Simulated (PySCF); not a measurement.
**M06-2X/STO-6G run of CCl2 (dichloromethylene)**

Aim: the energy change on altering one bond length of CCl2 (dichloromethylene) at M06-2X/STO-6G, from 2 runs. The job is set up through a Python script.

The results are computed with PySCF 2.14.0.

27 further runs of the same task are left out: 11 that didn't finish, 16 set aside as unsound or not needed.

## Step 1: The system as given

The species is CCl2 (3 atoms), meant as a singlet with charge 0. As SMILES, `Cl[C]Cl`. The coordinates come from a PBE0-D4/def2-TZVP relaxation.

Bond lengths: Cl1–C2 1.708 Å, C2–Cl3 1.708 Å. Angles: Cl1–C2–Cl3 109.5°.

## Step 2: A single-point energy at M06-2X/STO-6G

File run.py:

```python
from pyscf import gto, dft

mol = gto.Mole()
mol.atom = 'Cl 1.236700 -0.329300 0.644300; C -0.231600 -0.585100 -0.189800; Cl -1.005100 0.914500 -0.454500'
mol.basis = 'sto-6g'
mol.max_memory = 1860
mol.charge = 0
mol.spin = 0
mol.verbose = 4
mol.build()

mf = dft.RKS(mol)
mf.xc = 'm06-2x'
mf.grids.level = 5
mf.conv_tol = 1e-10
mf.kernel()
if not mf.converged:
    mf = mf.newton().run(mf.mo_coeff, mf.mo_occ)

etot = mf.e_tot
print('E = %.10f Eh' % etot)
```

Run with:

```sh
$ OMP_NUM_THREADS=1 python run.py
```

The program printed:

```text
PySCF version 2.14.0

[INPUT] num. atoms = 3
[INPUT] num. electrons = 40
[INPUT] charge = 0
[INPUT] spin (= nelec alpha-beta = 2S) = 0
[INPUT] symmetry False subgroup None
[INPUT] Mole.unit = angstrom
[INPUT] Symbol           X                Y                Z      unit          X                Y                Z       unit  Magmom
[INPUT]  1 Cl     1.236700000000  -0.329300000000   0.644300000000 AA    2.337024298250  -0.622286812819   1.217550542057 Bohr   0.0
[INPUT]  2 C     -0.231600000000  -0.585100000000  -0.189800000000 AA   -0.437660570449  -1.105678755483  -0.358670018442 Bohr   0.0
[INPUT]  3 Cl    -1.005100000000   0.914500000000  -0.454500000000 AA   -1.899363727800   1.728154540915  -0.858880523615 Bohr   0.0

nuclear repulsion = 118.034069087708
number of shells = 13
number of NR pGTOs = 138
number of NR cGTOs = 23
basis = sto-6g
ecp = {}

******** <class 'pyscf.dft.rks.RKS'> ********
method = RKS
initial guess = minao
damping factor = 0
level_shift factor = 0
DIIS = <class 'pyscf.scf.diis.CDIIS'>
diis_start_cycle = 1
diis_space = 8
diis_damp = 0
SCF conv_tol = 1e-10
SCF conv_tol_grad = None
SCF max_cycles = 50
direct_scf = True
direct_scf_tol = 1e-13
XC library pyscf.dft.libxc version 7.0.0
    S. Lehtola, C. Steigemann, M. J.T. Oliveira, and M. A.L. Marques.,  SoftwareX 7, 1–5 (2018)
XC functionals = m06-2x
    Y. Zhao and D. G. Truhlar.,  Theor. Chem. Acc. 120, 215 (2008)
    Y. Zhao and D. G. Truhlar.,  Theor. Chem. Acc. 120, 215 (2008)
radial grids:
    Treutler-Ahlrichs [JCP 102, 346 (1995); DOI:10.1063/1.469408] (M4) radial grids

becke partition: Becke, JCP 88, 2547 (1988); DOI:10.1063/1.454033
pruning grids: <function nwchem_prune>
grids dens level: 5
symmetrized grids: False
atomic radii adjust function: <function treutler_atomic_radii_adjust>
small_rho_cutoff = 0
Set gradient conv threshold to 1e-05
Initial guess from minao.
tot grids = 129080
init E= -954.879139999475
  HOMO = -0.244402569111106  LUMO = -0.0654485072057889  gap/eV = 4.86959
cycle= 1 E= -954.947279503235  delta_E= -0.0681  |g|= 0.428  |ddm|= 2.51
  HOMO = -0.312640982540439  LUMO = -0.11980734689286  gap/eV = 5.24727
cycle= 2 E= -954.910956449523  delta_E= 0.0363  |g|= 0.572  |ddm|= 1.51
  HOMO = -0.25921948543219  LUMO = -0.0142314461424186  gap/eV = 6.66646
cycle= 3 E= -955.028297004591  delta_E= -0.117  |g|= 0.00452  |ddm|= 0.799
  HOMO = -0.258681686480535  LUMO = -0.00885444726102011  gap/eV = 6.79815
cycle= 4 E= -955.028315071135  delta_E= -1.81e-05  |g|= 0.0016  |ddm|= 0.0139
  HOMO = -0.259084200946897  LUMO = -0.00932470207988823  gap/eV = 6.79630
cycle= 5 E= -955.02831680169  delta_E= -1.73e-06  |g|= 0.000204  |ddm|= 0.00514
  HOMO = -0.259061645064192  LUMO = -0.00930593493347587  gap/eV = 6.79620
cycle= 6 E= -955.028316867123  delta_E= -6.54e-08  |g|= 3.63e-05  |ddm|= 0.00125
  HOMO = -0.259068377064295  LUMO = -0.00931948152191303  gap/eV = 6.79601
cycle= 7 E= -955.02831686859  delta_E= -1.47e-09  |g|= 2.4e-06  |ddm|= 0.000214
  HOMO = -0.2590681407157  LUMO = -0.00931919226171057  gap/eV = 6.79602
cycle= 8 E= -955.028316868594  delta_E= -4.77e-12  |g|= 3.02e-07  |ddm|= 1.41e-05
  HOMO = -0.259068067624503  LUMO = -0.00931910914876571  gap/eV = 6.79602
Extra cycle  E= -955.028316868594  delta_E=    0  |g|= 1.96e-07  |ddm|= 1.07e-06
converged SCF energy = -955.028316868594
E = -955.0283168686 Eh
```

Run time: 4.8 s. Hardware: 1 thread of AMD EPYC 7R43 (Zen 3), shared host; peak memory 0.21 GiB.

## Step 3: The distorted shape, same level

File calc.py:

```python
from pyscf import gto, dft

system = gto.Mole()
system.atom = [
    ('Cl', (2.628990, -3.028561, 1.120757)),
    ('C', (1.160690, -3.284361, 0.286657)),
    ('Cl', (-1.005100, 0.914500, -0.454500)),
]
system.basis = 'sto-6g'
system.charge = 0
system.verbose = 3
system.max_memory = 1860
system.build()

mf = dft.RKS(system, xc='m06-2x')
mf.conv_tol = 1e-10
mf.grids.level = 5
mf.kernel()
if not mf.converged:
    mf = mf.newton().run(mf.mo_coeff, mf.mo_occ)

e_tot = mf.e_tot
print('Final energy', e_tot)
```

Run with:

```sh
$ OMP_NUM_THREADS=1 python calc.py
```

The program printed:

```text
converged SCF energy = -954.824992696172
Final energy -954.8249926961719
```

It took 15 s on 1 thread of AMD EPYC 7R43 (Zen 3), shared host; peak memory 0.2 GiB.

## Step 4: Summary of results

At M06-2X/STO-6G:

```
                                                          quantity          value
                                         first shape: total energy  -955.02832 Eh
                                        first shape: dipole moment         0.37 D
                                          first shape: HOMO energy       -7.05 eV
                                          first shape: LUMO energy       -0.25 eV
                                        first shape: HOMO–LUMO gap        6.80 eV
                                     distorted shape: total energy  -954.82499 Eh
                                    distorted shape: dipole moment         8.07 D
                                      distorted shape: HOMO energy       -4.97 eV
                                      distorted shape: LUMO energy       -3.30 eV
                                    distorted shape: HOMO–LUMO gap        1.67 eV
energy change with the C2–Cl3 bond stretched from 1.708 to 4.782 Å       5.533 eV
```

One bond (distorted shape) is far stretched, which a spin-restricted single reference describes badly; a broken-symmetry solution may lie lower. With the C2–Cl3 bond stretched from 1.708 to 4.782 Å the energy rises by 5.53 eV (128 kcal/mol). The first shape isn't relaxed at this level, so the change isn't measured from a minimum. A restricted reference can't describe the breaking bond well at this length. The minimal basis adds a large error of its own. Mulliken charges (first shape) run from -0.04 on Cl1 to +0.08 on C2; they depend strongly on the basis. Mulliken charges (distorted shape) run from -0.34 on Cl3 to +0.26 on C2; they depend strongly on the basis.
